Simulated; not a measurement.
# BSiHF+ (quintet): one geometry, many settings

What do other methods and options give for BSiHF+ (quintet) at this geometry, and how long do they take?

Program: an electronic-structure code, Gaussian basis. Level of theory: the settings change from run to run. These are calculated values, not measurements.

25 further runs of the same task are left out: 13 that didn't finish, 12 set aside as unsound or not needed.

## 1. The system

The geometry is a PBE0/def2-TZVP stationary point (not a proven minimum) of the parent state, kept for this charge and spin.

4 atoms, charge 1, spin multiplicity 5.

Atoms are counted from 1 here; the program's logs count them from 0.

Bond lengths: B1–Si2 1.844 Å, Si2–F3 1.594 Å, Si2–H4 1.480 Å. Angles: B1–Si2–F3 125.8°, B1–Si2–H4 130.2°, F3–Si2–H4 104.0°.

## 2. NEVPT2(4,7)/6-31G

in.yaml

```yaml
crystal:
  periodic: [false, false, false]
  atoms:
    - {symbol: B, position_ang: [0.000000, -0.501036, 1.797314]}
    - {symbol: Si, position_ang: [0.000000, 0.361580, 0.166961]}
    - {symbol: F, position_ang: [0.000000, -0.345292, -1.261620]}
    - {symbol: H, position_ang: [0.000000, 1.807190, -0.149981]}
basis:
  gaussian: {orbitals: 6-31G}
total_charge: 1
magnetization: {spin_polarized: false, initial_magnetization: 4}
correlation: {method: sc_nevpt2, electrons: all, active_space: {window: {electrons: 4, orbitals: 7}, states: [{multiplicity: 5, weights: [1, 0.5, 1, 1]}]}}
accuracy: high
output: {forces: true}
```

On the command line:

```sh
> dft run in.yaml --threads 1 --pin off --events-out ev --progress --plain --max-ram 2393MiB
```

Standard output, shortened:

```text
Functional definition: HF
  name "HF"
  cite "Fock, Z. Phys. 61, 126 (1930) doi:10.1007/BF01340294"
  parent pbe
[...]
724 factors; integrals over basis functions are off by at most 3.1e-9 eV
[...]
mean field -11237.02856968 eV, -412.9531832043 hartree, gradient 2.7e-8 eV, S^2 6.000000; 12 other end points of the search recorded, 0 dependent functions left out
reference -11237.02856968 eV, -412.9531832043 hartree; 16, 12 occupied and 17, 21 virtual orbitals, 724 factors
state -11237.17716235 eV, -412.9586438840 hartree
state -11234.80653343 eV, -412.8715248781 hartree
state -11232.75451359 eV, -412.7961145398 hartree
state -11232.48097397 eV, -412.7860621445 hartree
state -11237.17716235 eV, -412.9586438840 hartree; corrected -11242.47038806 eV, -413.1531663409 hartree
state -11234.80653343 eV, -412.8715248781 hartree; corrected -11239.89150995 eV, -413.0583943184 hartree
state -11232.75451359 eV, -412.7961145398 hartree; corrected -11238.19492472 eV, -412.9960459614 hartree
state -11232.48097397 eV, -412.7860621445 hartree; corrected -11238.11671020 eV, -412.9931716308 hartree
state -11237.03065811 eV, -412.9532599527 hartree
state -11234.72737215 eV, -412.8686157549 hartree
state -11233.05258175 eV, -412.8070683428 hartree
state -11232.00257833 eV, -412.7684814290 hartree
state -11237.03065811 eV, -412.9532599527 hartree; corrected -11241.21513483 eV, -413.1070366358 hartree
state -11234.72737215 eV, -412.8686157549 hartree; corrected -11238.70523574 eV, -413.0147995453 hartree
state -11233.05258175 eV, -412.8070683428 hartree; corrected -11237.18040049 eV, -412.9587628836 hartree
state -11232.00257833 eV, -412.7684814290 hartree; corrected -11236.09695647 eV, -412.9189470502 hartree
state -11237.17716235 eV, -412.9586438840 hartree; corrected -11242.47038806 eV, -413.1531663409 hartree
state -11234.80653343 eV, -412.8715248781 hartree; corrected -11239.89150995 eV, -413.0583943184 hartree
state -11232.75451359 eV, -412.7961145398 hartree; corrected -11238.19492472 eV, -412.9960459614 hartree
state -11232.48097397 eV, -412.7860621445 hartree; corrected -11238.11671020 eV, -412.9931716308 hartree
[...]
Total energy: -11239.63650799 eV, -413.0490231692 hartree
Atom 0 at     0.000000    -0.501036     1.797314 Å, force     0.000000    -2.126390     4.788939 eV/Å
Atom 1 at     0.000000     0.361580     0.166961 Å, force    -0.000000    -1.319296    -0.137345 eV/Å
Atom 2 at     0.000000    -0.345292    -1.261620 Å, force     0.000000    -1.242057    -3.566709 eV/Å
Atom 3 at     0.000000     1.807190    -0.149981 Å, force     0.000000     4.687743    -1.084886 eV/Å
Dipole moment:     0.000000     0.603048     0.624304 e Å
```

It took 5.5 s on 1 thread of Arm Neoverse V2, shared host.

From the report: 20 determinants; active occupations (of the averaged states) 1.00, 0.99, 0.75, 0.53, 0.39, 0.30, 0.04.

## 3. BCCD(T) on ROHF/cc-pVDZ

in.yaml

```yaml
crystal:
  periodic: [false, false, false]
  atoms:
    - {symbol: B, position_ang: [0.000000, -0.501036, 1.797314]}
    - {symbol: Si, position_ang: [0.000000, 0.361580, 0.166961]}
    - {symbol: F, position_ang: [0.000000, -0.345292, -1.261620]}
    - {symbol: H, position_ang: [0.000000, 1.807190, -0.149981]}
basis:
  gaussian: {orbitals: cc-pVDZ}
total_charge: 1
magnetization: {spin_polarized: false, initial_magnetization: 4}
hamiltonian: {pseudopotentials: {relativity: scalar}}
correlation: {method: bccd_t, electrons: outside_noble_gas, diis_vectors: 2}
output: {forces: true}
```

The command is unchanged.

Standard output, shortened:

```text
Functional definition: HF
  name "HF"
  cite "Fock, Z. Phys. 61, 126 (1930) doi:10.1007/BF01340294"
  parent pbe
[...]
489 factors; integrals over basis functions are off by at most 9.7e-4 eV
[...]
mean field -11257.57246777 eV, -413.7081575338 hartree, gradient 8.3e-6 eV, S^2 6.000000; 11 other end points of the search recorded, 0 dependent functions left out
[...]
determinant -11257.57246777 eV, -413.7081575338 hartree, with singles and doubles -11266.05887955 eV, -414.0200274146 hartree
determinant -11255.70947284 eV, -413.6396937330 hartree, with singles and doubles -11263.45100271 eV, -413.9241897083 hartree
determinant -11254.92576760 eV, -413.6108930967 hartree, with singles and doubles -11263.21663720 eV, -413.9155769346 hartree
determinant -11253.58015496 eV, -413.5614427441 hartree, with singles and doubles -11261.12733285 eV, -413.8387964158 hartree
7 core orbitals not correlated: weight in the atoms' cores, before any rotation towards them, 1.000 or more for the frozen orbitals, at most 0.000 for the correlated occupied ones
reference -11257.57246777 eV, -413.7081575338 hartree; 9, 5 occupied and 35, 39 virtual orbitals, 489 factors
second order -7.65253593 eV of doubles, -0.04270497 eV of singles
cycle   1  -8.48434158 eV  change    2.1e-3 eV  update   4.9e-2
[...]
cycle  37  -8.48843060 eV  change    5.4e-7 eV  update   1.3e-6
perturbative correction -0.32966039 eV, -0.0121147959 hartree
[...]
Total energy: -11266.39055876 eV, -414.0322164007 hartree
Relativity: scalar
Atom 0 at     0.000000    -0.501036     1.797314 Å, force     0.000000    -0.405759     1.617921 eV/Å
Atom 1 at     0.000000     0.361580     0.166961 Å, force     0.000000    -1.569222    -0.280322 eV/Å
Atom 2 at     0.000000    -0.345292    -1.261620 Å, force     0.000000    -0.072848    -0.986204 eV/Å
Atom 3 at     0.000000     1.807190    -0.149981 Å, force     0.000000     2.047829    -0.351395 eV/Å
Dipole moment:    -0.000000     0.577085     0.389866 e Å
```

Run time: 14 s. Hardware: 1 thread of Arm Neoverse V2, shared host.

From the report: correlation -8.8181 eV; largest double amplitude 0.09.

## 4. NEVPT2(8,8)/6-31G

in.yaml

```yaml
crystal:
  periodic: [false, false, false]
  atoms:
    - {symbol: B, position_ang: [0.000000, -0.501036, 1.797314]}
    - {symbol: Si, position_ang: [0.000000, 0.361580, 0.166961]}
    - {symbol: F, position_ang: [0.000000, -0.345292, -1.261620]}
    - {symbol: H, position_ang: [0.000000, 1.807190, -0.149981]}
basis:
  gaussian: {orbitals: 6-31G, fitting: {mean_field: def2-universal-jkfit}}
total_charge: 1
magnetization: {spin_polarized: false, initial_magnetization: 4}
hamiltonian: {pseudopotentials: {relativity: none}}
correlation: {method: sc_nevpt2, electrons: all, active_space: {window: {electrons: 8, orbitals: 8}}}
output: {forces: true}
```

The command is unchanged.

Standard output, shortened:

```text
Functional definition: HF
  name "HF"
  cite "Fock, Z. Phys. 61, 126 (1930) doi:10.1007/BF01340294"
  parent pbe
[...]
298 factors; integrals over basis functions are off by at most 7.9e-2 eV
[...]
mean field -11237.02719774 eV, -412.9531327863 hartree, gradient 3.0e-6 eV, S^2 6.000000; 12 other end points of the search recorded, 0 dependent functions left out
reference -11237.02719774 eV, -412.9531327863 hartree; 16, 12 occupied and 17, 21 virtual orbitals, 298 factors
state -11238.63950189 eV, -413.0123838709 hartree
state -11238.63950189 eV, -413.0123838709 hartree; corrected -11242.23029398 eV, -413.1443430465 hartree
state -11238.00159231 eV, -412.9889411264 hartree
state -11238.00159231 eV, -412.9889411264 hartree; corrected -11242.76061529 eV, -413.1638319949 hartree
state -11238.00159231 eV, -412.9889411264 hartree; corrected -11242.76061529 eV, -413.1638319949 hartree
state -11238.13433679 eV, -412.9938193958 hartree
state -11238.13433679 eV, -412.9938193958 hartree; corrected -11242.65506134 eV, -413.1599529589 hartree
state -11238.00159231 eV, -412.9889411264 hartree; corrected -11242.76061529 eV, -413.1638319949 hartree
[...]
WARN: the results are in doubt because another end's mean lies 0.638 eV lower, and its corrected mean 0.530 eV higher
Total energy: -11242.76061529 eV, -413.1638319949 hartree
Atom 0 at     0.000000    -0.501036     1.797314 Å, force    -0.000000    -0.824294     2.153208 eV/Å
Atom 1 at     0.000000     0.361580     0.166961 Å, force     0.000000    -0.905908     1.404436 eV/Å
Atom 2 at     0.000000    -0.345292    -1.261620 Å, force     0.000000    -0.827345    -2.800397 eV/Å
Atom 3 at     0.000000     1.807190    -0.149981 Å, force     0.000000     2.557547    -0.757248 eV/Å
Dipole moment:    -0.000000     0.666416     0.402302 e Å
In doubt: another end's mean lies 0.638 eV lower, and its corrected mean 0.530 eV higher
```

Wall time 12 s (1 thread of Arm Neoverse V2, shared host).

From the report: 384 determinants; active occupations 2.00, 1.95, 1.02, 1.00, 0.99, 0.98, 0.04, 0.03. Mind the lines of doubt at the end of the log.

## 5. All runs side by side

 † marks a result that the program doubts.

```tsv
level	correlated	functions	energy (eV)	time
NEVPT2(4,7)/6-31G (mean of several states)	all	33	-11239.6365	5.5 s
BCCD(T) on ROHF/cc-pVDZ (relativity set)	outside noble gas	51	-11266.3906	14 s
NEVPT2(8,8)/6-31G †	all	33	-11242.7606	12 s
```

## 6. Outcome

| quantity | value |
| --- | --- |
| runs | 3 |
| quickest | NEVPT2(4,7)/6-31G (mean of several states), 5.5 s |
| slowest | BCCD(T) on ROHF/cc-pVDZ (relativity set), 14 s |

**Reading.** Total energies in different bases, with other cores or another treatment of relativity can't be set against each other. BCCD(T) on ROHF/cc-pVDZ (relativity set) took 2 times as long as NEVPT2(4,7)/6-31G (mean of several states); the jobs differ in more than the method.
